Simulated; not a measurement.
# BeBH (singlet): PBE0, B3LYP, wB97M-V, B2PLYP over a scan of the angle B1–Be2–H3, cc-pVDZ, part 2 of 3

Gaussian basis; cc-pVDZ, all electrons in the functionals, frozen cores in the correlation of double hybrids and RPA.

**11. B3LYP, 103.1°**

Contents of in.yaml:

```yaml
crystal:
  periodic: [false, false, false]
  atoms:
    - {symbol: B, position_ang: [0.570446, 0.000000, 0.820344]}
    - {symbol: Be, position_ang: [-0.699582, 0.000000, -0.779162]}
    - {symbol: H, position_ang: [0.136582, 0.000000, -1.832249]}
basis:
  gaussian: {orbitals: cc-pVDZ}
magnetization: {spin_polarized: true, initial_magnetization: 0}
hamiltonian: {xc: {name: B3LYP}}
```

Started as:

```console
dft run in.yaml --threads 1 --pin off --events-out ev --progress --plain --max-ram 2393MiB
```

What it wrote, shortened:

```text
Functional definition: B3LYP
  name "B3LYP"
  cite "Stephens, Devlin, Chabalowski & Frisch, J. Phys. Chem. 98, 11623 (1994) doi:10.1021/j100096a001"
  cite "Becke, Phys. Rev. A 38, 3098 (1988) doi:10.1103/PhysRevA.38.3098"
  cite "Lee, Yang & Parr, Phys. Rev. B 37, 785 (1988) doi:10.1103/PhysRevB.37.785"
  cite "Vosko, Wilk & Nusair, Can. J. Phys. 58, 1200 (1980) doi:10.1139/p80-159"
[...]
350 factors; their error is unknown
[...]
mean field -1087.98187611 eV, -39.9825964864 hartree, gradient 8.9e-6 eV, S^2 0.571835; 9 other end points of the search recorded, 0 dependent functions left out
reference -1087.98207226 eV, -39.9826036947 hartree; 5, 5 occupied and 28, 28 virtual orbitals, 350 factors
Total energy: -1087.98207226 eV, -39.9826036947 hartree
```

Wall time 0.99 s (1 thread of AMD EPYC 9B45, shared host).

From the report: ⟨S²⟩ of the determinant 0.572 (pure singlet: 0.00). The determinant is far from a pure spin state, so its energy mixes those of several spin states (harmless only where they are near-degenerate, as at dissociation).

**12. B3LYP, 125.1°**

Contents of in.yaml:

```yaml
crystal:
  periodic: [false, false, false]
  atoms:
    - {symbol: B, position_ang: [0.422881, 0.000000, 0.929558]}
    - {symbol: Be, position_ang: [-0.518612, 0.000000, -0.882893]}
    - {symbol: H, position_ang: [0.101251, 0.000000, -2.076179]}
basis:
  gaussian: {orbitals: cc-pVDZ}
magnetization: {spin_polarized: true, initial_magnetization: 0}
hamiltonian: {xc: {name: B3LYP}}
```

The command is unchanged.

What it wrote, shortened:

```text
Functional definition: B3LYP
  name "B3LYP"
  cite "Stephens, Devlin, Chabalowski & Frisch, J. Phys. Chem. 98, 11623 (1994) doi:10.1021/j100096a001"
  cite "Becke, Phys. Rev. A 38, 3098 (1988) doi:10.1103/PhysRevA.38.3098"
  cite "Lee, Yang & Parr, Phys. Rev. B 37, 785 (1988) doi:10.1103/PhysRevB.37.785"
  cite "Vosko, Wilk & Nusair, Can. J. Phys. 58, 1200 (1980) doi:10.1139/p80-159"
[...]
350 factors; their error is unknown
[...]
mean field -1088.31881660 eV, -39.9949788209 hartree, gradient 8.9e-6 eV, S^2 0.625435; 8 other end points of the search recorded, 0 dependent functions left out
reference -1088.31901595 eV, -39.9949861469 hartree; 5, 5 occupied and 28, 28 virtual orbitals, 350 factors
Total energy: -1088.31901595 eV, -39.9949861469 hartree
```

It took 1.1 s on 1 thread of AMD EPYC 9B45, shared host.

From the report: ⟨S²⟩ of the determinant 0.625 (pure singlet: 0.00). The determinant is far from a pure spin state, so its energy mixes those of several spin states (harmless only where they are near-degenerate, as at dissociation).

**13. B3LYP, 137.2°**

Contents of in.yaml:

```yaml
crystal:
  periodic: [false, false, false]
  atoms:
    - {symbol: B, position_ang: [0.334725, 0.000000, 0.975273]}
    - {symbol: Be, position_ang: [-0.410499, 0.000000, -0.926313]}
    - {symbol: H, position_ang: [0.080143, 0.000000, -2.178284]}
basis:
  gaussian: {orbitals: cc-pVDZ}
magnetization: {spin_polarized: true, initial_magnetization: 0}
hamiltonian: {xc: {name: B3LYP}}
```

The command is unchanged.

What it wrote, shortened:

```text
Functional definition: B3LYP
  name "B3LYP"
  cite "Stephens, Devlin, Chabalowski & Frisch, J. Phys. Chem. 98, 11623 (1994) doi:10.1021/j100096a001"
  cite "Becke, Phys. Rev. A 38, 3098 (1988) doi:10.1103/PhysRevA.38.3098"
  cite "Lee, Yang & Parr, Phys. Rev. B 37, 785 (1988) doi:10.1103/PhysRevB.37.785"
  cite "Vosko, Wilk & Nusair, Can. J. Phys. 58, 1200 (1980) doi:10.1139/p80-159"
[...]
350 factors; their error is unknown
[...]
mean field -1088.46405599 eV, -40.0003162704 hartree, gradient 7.8e-6 eV, S^2 0.650764; 7 other end points of the search recorded, 0 dependent functions left out
reference -1088.46425613 eV, -40.0003236251 hartree; 5, 5 occupied and 28, 28 virtual orbitals, 350 factors
Total energy: -1088.46425613 eV, -40.0003236251 hartree
```

Run time: 0.99 s. Hardware: 1 thread of AMD EPYC 9B45, shared host.

From the report: ⟨S²⟩ of the determinant 0.651 (pure singlet: 0.00). The determinant is far from a pure spin state, so its energy mixes those of several spin states (harmless only where they are near-degenerate, as at dissociation).

**14. B3LYP, 159.5°**

Contents of in.yaml:

```yaml
crystal:
  periodic: [false, false, false]
  atoms:
    - {symbol: B, position_ang: [0.162529, 0.000000, 1.780941]}
    - {symbol: Be, position_ang: [-0.200903, 0.000000, -0.228861]}
    - {symbol: H, position_ang: [0.038374, 0.000000, -1.552080]}
basis:
  gaussian: {orbitals: cc-pVDZ}
magnetization: {spin_polarized: true, initial_magnetization: 0}
hamiltonian: {xc: {name: B3LYP}}
```

The command is unchanged.

What it wrote, shortened:

```text
Functional definition: B3LYP
  name "B3LYP"
  cite "Stephens, Devlin, Chabalowski & Frisch, J. Phys. Chem. 98, 11623 (1994) doi:10.1021/j100096a001"
  cite "Becke, Phys. Rev. A 38, 3098 (1988) doi:10.1103/PhysRevA.38.3098"
  cite "Lee, Yang & Parr, Phys. Rev. B 37, 785 (1988) doi:10.1103/PhysRevB.37.785"
  cite "Vosko, Wilk & Nusair, Can. J. Phys. 58, 1200 (1980) doi:10.1139/p80-159"
[...]
350 factors; their error is unknown
[...]
mean field -1088.64173112 eV, -40.0068457109 hartree, gradient 6.8e-6 eV, S^2 0.683819; 8 other end points of the search recorded, 0 dependent functions left out
reference -1088.64193651 eV, -40.0068532588 hartree; 5, 5 occupied and 28, 28 virtual orbitals, 350 factors
Total energy: -1088.64193651 eV, -40.0068532588 hartree
```

It took 2.5 s on 1 thread of AMD EPYC 9B45, shared host.

From the report: ⟨S²⟩ of the determinant 0.684 (pure singlet: 0.00). The determinant is far from a pure spin state, so its energy mixes those of several spin states (harmless only where they are near-degenerate, as at dissociation).

**15. B3LYP, 180.0°**

Contents of in.yaml:

```yaml
crystal:
  periodic: [false, false, false]
  atoms:
    - {symbol: B, position_ang: [0.000000, 0.000000, 1.809825]}
    - {symbol: Be, position_ang: [0.000000, 0.000000, -0.232573]}
    - {symbol: H, position_ang: [0.000000, 0.000000, -1.577252]}
basis:
  gaussian: {orbitals: cc-pVDZ}
magnetization: {spin_polarized: true, initial_magnetization: 0}
hamiltonian: {xc: {name: B3LYP}}
```

Launched as before.

What it wrote, shortened:

```text
Functional definition: B3LYP
  name "B3LYP"
  cite "Stephens, Devlin, Chabalowski & Frisch, J. Phys. Chem. 98, 11623 (1994) doi:10.1021/j100096a001"
  cite "Becke, Phys. Rev. A 38, 3098 (1988) doi:10.1103/PhysRevA.38.3098"
  cite "Lee, Yang & Parr, Phys. Rev. B 37, 785 (1988) doi:10.1103/PhysRevB.37.785"
  cite "Vosko, Wilk & Nusair, Can. J. Phys. 58, 1200 (1980) doi:10.1139/p80-159"
[...]
350 factors; their error is unknown
[...]
mean field -1088.69596610 eV, -40.0088388094 hartree, gradient 3.1e-5 eV, S^2 0.694073; 7 other end points of the search recorded, 0 dependent functions left out
reference -1088.69616998 eV, -40.0088463020 hartree; 5, 5 occupied and 28, 28 virtual orbitals, 350 factors
Total energy: -1088.69616998 eV, -40.0088463020 hartree
```

It took 0.54 s on 1 thread of AMD EPYC 9B45, shared host.

From the report: ⟨S²⟩ of the determinant 0.694 (pure singlet: 0.00). The determinant is far from a pure spin state, so its energy mixes those of several spin states (harmless only where they are near-degenerate, as at dissociation).

**16. wB97M-V, 72.3°**

Contents of in.yaml:

```yaml
crystal:
  periodic: [false, false, false]
  atoms:
    - {symbol: B, position_ang: [0.740749, 0.000000, 0.617917]}
    - {symbol: Be, position_ang: [-0.908437, 0.000000, -0.586896]}
    - {symbol: H, position_ang: [0.177358, 0.000000, -1.380124]}
basis:
  gaussian: {orbitals: cc-pVDZ}
magnetization: {spin_polarized: true, initial_magnetization: 0}
hamiltonian: {xc: {name: wB97M-V}}
output: {orbitals: {seedname: orbitals}}
```

Launched as before.

What it wrote, shortened:

```text
Functional definition: wB97M-V
  name "wB97M-V"
  cite "Mardirossian & Head-Gordon, J. Chem. Phys. 144, 214110 (2016) doi:10.1063/1.4952647"
  cite "Becke, J. Chem. Phys. 107, 8554 (1997) doi:10.1063/1.475007"
  cite "Vydrov & Van Voorhis, J. Chem. Phys. 133, 244103 (2010) doi:10.1063/1.3521275"
  # Of w^i u^j: cxij and so on, Table III.
[...]
  gx(w, u) = 1 - cx + cx01*u + cx10*w
[...]
      + integral(e_c_pw_mod_opposite_spin*gos(b97_w_opposite, b97_u_opposite)) + vv10(b, c)
350 factors; their error is unknown
123 factors; integrals over basis functions are off by at most 1.2e-5 eV
[...]
mean field -1086.42079934 eV, -39.9252279732 hartree, gradient 1.3e-5 eV, S^2 0.305820; 6 other end points of the search recorded, 0 dependent functions left out
reference -1086.42083550 eV, -39.9252293020 hartree; 5, 5 occupied and 28, 28 virtual orbitals, 350 factors
Total energy: -1086.42083550 eV, -39.9252293020 hartree
```

It took 2.8 s on 1 thread of AMD EPYC 9B45, shared host.

From the report: ⟨S²⟩ of the determinant 0.306 (pure singlet: 0.00).

**17. wB97M-V, 91.7°**

Contents of in.yaml:

```yaml
crystal:
  periodic: [false, false, false]
  atoms:
    - {symbol: B, position_ang: [0.638980, 0.000000, 0.751595]}
    - {symbol: Be, position_ang: [-0.783630, 0.000000, -0.713864]}
    - {symbol: H, position_ang: [0.152991, 0.000000, -1.678696]}
basis:
  gaussian: {orbitals: cc-pVDZ}
magnetization: {spin_polarized: true, initial_magnetization: 0}
hamiltonian: {xc: {name: wB97M-V}}
output: {forces: true, orbitals: {seedname: orbitals}}
```

The command is unchanged.

What it wrote, shortened:

```text
Functional definition: wB97M-V
  name "wB97M-V"
  cite "Mardirossian & Head-Gordon, J. Chem. Phys. 144, 214110 (2016) doi:10.1063/1.4952647"
  cite "Becke, J. Chem. Phys. 107, 8554 (1997) doi:10.1063/1.475007"
  cite "Vydrov & Van Voorhis, J. Chem. Phys. 133, 244103 (2010) doi:10.1063/1.3521275"
  # Of w^i u^j: cxij and so on, Table III.
[...]
  gx(w, u) = 1 - cx + cx01*u + cx10*w
[...]
reference -1086.65136321 eV, -39.9337010393 hartree; 5, 5 occupied and 28, 28 virtual orbitals, 306 factors
Total energy: -1086.65136321 eV, -39.9337010393 hartree
Atom 0 at     0.638980     0.000000     0.751595 Å, force    -0.834691    -0.000000    -0.200964 eV/Å
Atom 1 at    -0.783630     0.000000    -0.713864 Å, force     1.034225    -0.000000     0.996155 eV/Å
Atom 2 at     0.152991     0.000000    -1.678696 Å, force    -0.199534     0.000000    -0.795191 eV/Å
Dipole moment:    -0.482408    -0.000000    -0.114153 e Å
```

Run time: 1.7 s. Hardware: 1 thread of AMD EPYC 9B45, shared host.

From the report: ⟨S²⟩ of the determinant 0.000 (pure singlet: 0.00).

**18. wB97M-V, 103.1°**

Contents of in.yaml:

```yaml
crystal:
  periodic: [false, false, false]
  atoms:
    - {symbol: B, position_ang: [0.570446, 0.000000, 0.820344]}
    - {symbol: Be, position_ang: [-0.699582, 0.000000, -0.779162]}
    - {symbol: H, position_ang: [0.136582, 0.000000, -1.832249]}
basis:
  gaussian: {orbitals: cc-pVDZ}
magnetization: {spin_polarized: true, initial_magnetization: 0}
hamiltonian: {xc: {name: wB97M-V}}
output: {orbitals: {seedname: orbitals}}
```

The command is unchanged.

What it wrote, shortened:

```text
Functional definition: wB97M-V
  name "wB97M-V"
  cite "Mardirossian & Head-Gordon, J. Chem. Phys. 144, 214110 (2016) doi:10.1063/1.4952647"
  cite "Becke, J. Chem. Phys. 107, 8554 (1997) doi:10.1063/1.475007"
  cite "Vydrov & Van Voorhis, J. Chem. Phys. 133, 244103 (2010) doi:10.1063/1.3521275"
  # Of w^i u^j: cxij and so on, Table III.
[...]
  gx(w, u) = 1 - cx + cx01*u + cx10*w
[...]
      + integral(e_c_pw_mod_opposite_spin*gos(b97_w_opposite, b97_u_opposite)) + vv10(b, c)
350 factors; their error is unknown
123 factors; integrals over basis functions are off by at most 1.1e-5 eV
[...]
mean field -1086.84164590 eV, -39.9406937991 hartree, gradient 3.4e-6 eV, S^2 0.000000; 4 other end points of the search recorded, 0 dependent functions left out
reference -1086.84168448 eV, -39.9406952168 hartree; 5, 5 occupied and 28, 28 virtual orbitals, 350 factors
Total energy: -1086.84168448 eV, -39.9406952168 hartree
```

Run time: 2 s. Hardware: 1 thread of AMD EPYC 9B45, shared host.

From the report: ⟨S²⟩ of the determinant 0.000 (pure singlet: 0.00).

**19. wB97M-V, 125.1°**

Contents of in.yaml:

```yaml
crystal:
  periodic: [false, false, false]
  atoms:
    - {symbol: B, position_ang: [0.422881, 0.000000, 0.929558]}
    - {symbol: Be, position_ang: [-0.518612, 0.000000, -0.882893]}
    - {symbol: H, position_ang: [0.101251, 0.000000, -2.076179]}
basis:
  gaussian: {orbitals: cc-pVDZ}
magnetization: {spin_polarized: true, initial_magnetization: 0}
hamiltonian: {xc: {name: wB97M-V}}
output: {orbitals: {seedname: orbitals}}
```

The command is unchanged.

What it wrote, shortened:

```text
Functional definition: wB97M-V
  name "wB97M-V"
  cite "Mardirossian & Head-Gordon, J. Chem. Phys. 144, 214110 (2016) doi:10.1063/1.4952647"
  cite "Becke, J. Chem. Phys. 107, 8554 (1997) doi:10.1063/1.475007"
  cite "Vydrov & Van Voorhis, J. Chem. Phys. 133, 244103 (2010) doi:10.1063/1.3521275"
  # Of w^i u^j: cxij and so on, Table III.
[...]
  gx(w, u) = 1 - cx + cx01*u + cx10*w
[...]
      + integral(e_c_pw_mod_opposite_spin*gos(b97_w_opposite, b97_u_opposite)) + vv10(b, c)
350 factors; their error is unknown
123 factors; integrals over basis functions are off by at most 1.3e-5 eV
[...]
mean field -1087.16860954 eV, -39.9527094912 hartree, gradient 8.3e-6 eV, S^2 0.004320; 5 other end points of the search recorded, 0 dependent functions left out
reference -1087.16864941 eV, -39.9527109564 hartree; 5, 5 occupied and 28, 28 virtual orbitals, 350 factors
Total energy: -1087.16864941 eV, -39.9527109564 hartree
```

It took 4.1 s on 1 thread of AMD EPYC 9B45, shared host.

From the report: ⟨S²⟩ of the determinant 0.004 (pure singlet: 0.00).

**20. wB97M-V, 137.2°**

Contents of in.yaml:

```yaml
crystal:
  periodic: [false, false, false]
  atoms:
    - {symbol: B, position_ang: [0.334725, 0.000000, 0.975273]}
    - {symbol: Be, position_ang: [-0.410499, 0.000000, -0.926313]}
    - {symbol: H, position_ang: [0.080143, 0.000000, -2.178284]}
basis:
  gaussian: {orbitals: cc-pVDZ}
magnetization: {spin_polarized: true, initial_magnetization: 0}
hamiltonian: {xc: {name: wB97M-V}}
output: {forces: true, orbitals: {seedname: orbitals}}
```

Launched as before.

What it wrote, shortened:

```text
Functional definition: wB97M-V
  name "wB97M-V"
  cite "Mardirossian & Head-Gordon, J. Chem. Phys. 144, 214110 (2016) doi:10.1063/1.4952647"
  cite "Becke, J. Chem. Phys. 107, 8554 (1997) doi:10.1063/1.475007"
  cite "Vydrov & Van Voorhis, J. Chem. Phys. 133, 244103 (2010) doi:10.1063/1.3521275"
  # Of w^i u^j: cxij and so on, Table III.
[...]
  gx(w, u) = 1 - cx + cx01*u + cx10*w
[...]
reference -1087.30564119 eV, -39.9577453115 hartree; 5, 5 occupied and 28, 28 virtual orbitals, 305 factors
Total energy: -1087.30564119 eV, -39.9577453115 hartree
Atom 0 at     0.334725     0.000000     0.975273 Å, force    -0.364474    -0.000000    -0.162323 eV/Å
Atom 1 at    -0.410499     0.000000    -0.926313 Å, force     0.758546     0.000000     0.322816 eV/Å
Atom 2 at     0.080143     0.000000    -2.178284 Å, force    -0.394072    -0.000000    -0.160494 eV/Å
Dipole moment:    -0.381585     0.000000    -0.189150 e Å
```

Run time: 7 s. Hardware: 1 thread of AMD EPYC 9B45, shared host.

From the report: ⟨S²⟩ of the determinant 0.085 (pure singlet: 0.00).

**21. wB97M-V, 159.5°**

Contents of in.yaml:

```yaml
crystal:
  periodic: [false, false, false]
  atoms:
    - {symbol: B, position_ang: [0.162529, 0.000000, 1.780941]}
    - {symbol: Be, position_ang: [-0.200903, 0.000000, -0.228861]}
    - {symbol: H, position_ang: [0.038374, 0.000000, -1.552080]}
basis:
  gaussian: {orbitals: cc-pVDZ}
magnetization: {spin_polarized: true, initial_magnetization: 0}
hamiltonian: {xc: {name: wB97M-V}}
output: {forces: true, orbitals: {seedname: orbitals}}
```

Same command.

What it wrote:

```text
Functional definition: wB97M-V
  name "wB97M-V"
  cite "Mardirossian & Head-Gordon, J. Chem. Phys. 144, 214110 (2016) doi:10.1063/1.4952647"
  cite "Becke, J. Chem. Phys. 107, 8554 (1997) doi:10.1063/1.475007"
  cite "Vydrov & Van Voorhis, J. Chem. Phys. 133, 244103 (2010) doi:10.1063/1.3521275"
  # Of w^i u^j: cxij and so on, Table III.
  parameter omega = 0.3/bohr
  parameter cx = 0.15
  parameter cx01 = 1.007
  parameter cx10 = 0.259
  parameter css00 = 0.443
  parameter css04 = -1.437
  parameter css10 = -4.535
  parameter css20 = -3.390
  parameter css43 = 4.278
  parameter cos00 = 1.000
  parameter cos10 = 1.358
  parameter cos20 = 2.924
  parameter cos21 = -8.812
  parameter cos60 = -1.390
  parameter cos61 = 9.142
  parameter b = 6.0
  parameter c = 0.01
  gx(w, u) = 1 - cx + cx01*u + cx10*w
  gss(w, u) = css00 + css04*u^4 + css10*w + css20*w^2 + css43*w^4*u^3
  gos(w, u) = cos00 + cos10*w + (cos20 + cos21*u)*w^2 + (cos60 + cos61*u)*w^6
  exchange = spin_sum(e_x_unif_sr(omega)*gx(b97_w, b97_u_x)) + cx*exact_x_sr(omega) + exact_x_lr(omega)
  correlation = spin_sum(e_c_pw_mod_same_spin*gss(b97_w, b97_u_same))
      + integral(e_c_pw_mod_opposite_spin*gos(b97_w_opposite, b97_u_opposite)) + vv10(b, c)
305 factors; integrals over basis functions are off by at most 1.3e-3 eV
123 factors; integrals over basis functions are off by at most 2.2e-5 eV
mean field evaluation 1: about -1086.9970 eV, gradient 6.0e0 eV
mean field evaluation 2: about -1087.4260 eV, gradient 1.6e0 eV
mean field evaluation 4: about -1087.4624 eV, gradient 4.4e-1 eV
mean field evaluation 8: about -1087.4667 eV, gradient 4.1e-2 eV
mean field evaluation 16: about -1087.4668 eV, gradient 2.8e-4 eV
mean field evaluation 32: about -1087.4723 eV, gradient 2.6e-5 eV
mean field evaluation 64: about -1087.4723 eV, gradient 1.1e-3 eV
mean field -1087.47232555 eV, -39.9638708486 hartree, gradient 6.9e-11 eV, S^2 0.178435; 6 other end points of the search recorded, 0 dependent functions left out
the calculation of the forces begins
reference -1087.47236582 eV, -39.9638723288 hartree; 5, 5 occupied and 28, 28 virtual orbitals, 305 factors
Total energy: -1087.47236582 eV, -39.9638723288 hartree
Atom 0 at     0.162529     0.000000     1.780941 Å, force    -0.181247     0.000000    -0.224387 eV/Å
Atom 1 at    -0.200903     0.000000    -0.228861 Å, force     0.400064    -0.000000     0.195871 eV/Å
Atom 2 at     0.038374     0.000000    -1.552080 Å, force    -0.218818     0.000000     0.028516 eV/Å
Dipole moment:    -0.197229     0.000000    -0.241062 e Å
```

Wall time 9.5 s (1 thread of AMD EPYC 9B45, shared host).

From the report: ⟨S²⟩ of the determinant 0.178 (pure singlet: 0.00).

**22. wB97M-V, 180.0°**

Contents of in.yaml:

```yaml
crystal:
  periodic: [false, false, false]
  atoms:
    - {symbol: B, position_ang: [0.000000, 0.000000, 1.809825]}
    - {symbol: Be, position_ang: [0.000000, 0.000000, -0.232573]}
    - {symbol: H, position_ang: [0.000000, 0.000000, -1.577252]}
basis:
  gaussian: {orbitals: cc-pVDZ}
magnetization: {spin_polarized: true, initial_magnetization: 0}
hamiltonian: {xc: {name: wB97M-V}}
output: {orbitals: {seedname: orbitals}}
```

Launched as before.

What it wrote, shortened:

```text
Functional definition: wB97M-V
  name "wB97M-V"
  cite "Mardirossian & Head-Gordon, J. Chem. Phys. 144, 214110 (2016) doi:10.1063/1.4952647"
  cite "Becke, J. Chem. Phys. 107, 8554 (1997) doi:10.1063/1.475007"
  cite "Vydrov & Van Voorhis, J. Chem. Phys. 133, 244103 (2010) doi:10.1063/1.3521275"
  # Of w^i u^j: cxij and so on, Table III.
[...]
  gx(w, u) = 1 - cx + cx01*u + cx10*w
[...]
      + integral(e_c_pw_mod_opposite_spin*gos(b97_w_opposite, b97_u_opposite)) + vv10(b, c)
350 factors; their error is unknown
123 factors; integrals over basis functions are off by at most 2.5e-5 eV
[...]
mean field -1087.52329829 eV, -39.9657440625 hartree, gradient 1.4e-5 eV, S^2 0.206709; 6 other end points of the search recorded, 0 dependent functions left out
reference -1087.52333897 eV, -39.9657455575 hartree; 5, 5 occupied and 28, 28 virtual orbitals, 350 factors
Total energy: -1087.52333897 eV, -39.9657455575 hartree
```

Run time: 2.4 s. Hardware: 1 thread of AMD EPYC 9B45, shared host.

From the report: ⟨S²⟩ of the determinant 0.207 (pure singlet: 0.00).

**23. B2PLYP, 72.3°**

Contents of in.yaml:

```yaml
crystal:
  periodic: [false, false, false]
  atoms:
    - {symbol: B, position_ang: [0.740749, 0.000000, 0.617917]}
    - {symbol: Be, position_ang: [-0.908437, 0.000000, -0.586896]}
    - {symbol: H, position_ang: [0.177358, 0.000000, -1.380124]}
basis:
  gaussian: {orbitals: cc-pVDZ}
magnetization: {spin_polarized: true, initial_magnetization: 0}
hamiltonian: {xc: {name: B2PLYP}}
correlation: {electrons: outside_noble_gas}
```

Launched as before.

What it wrote, shortened:

```text
Functional definition: B2PLYP
  name "B2PLYP"
  cite "Grimme, J. Chem. Phys. 124, 034108 (2006) doi:10.1063/1.2148954"
  cite "Becke, Phys. Rev. A 38, 3098 (1988) doi:10.1103/PhysRevA.38.3098"
  cite "Lee, Yang & Parr, Phys. Rev. B 37, 785 (1988) doi:10.1103/PhysRevB.37.785"
[...]
306 factors; integrals over basis functions are off by at most 1.1e-3 eV
[...]
mean field -1084.93269382 eV, -39.8705411041 hartree, gradient 2.1e-6 eV, S^2 0.730181; 9 other end points of the search recorded, 0 dependent functions left out
2 core orbitals not correlated: weight in the atoms' cores, before any rotation towards them, 1.000 or more for the frozen orbitals, at most 0.000 for the correlated occupied ones
reference -1084.93281381 eV, -39.8705455135 hartree; 3, 3 occupied and 28, 28 virtual orbitals, 306 factors
second order -3.05535488 eV of doubles, -0.00000000 eV of singles
Total energy: -1085.75775962 eV, -39.9008617131 hartree
```

Run time: 1.1 s. Hardware: 1 thread of AMD EPYC 9B45, shared host.

From the report: ⟨S²⟩ of the determinant 0.730 (pure singlet: 0.00). The determinant is far from a pure spin state, so its energy mixes those of several spin states (harmless only where they are near-degenerate, as at dissociation).

[end of part 2 of 3]
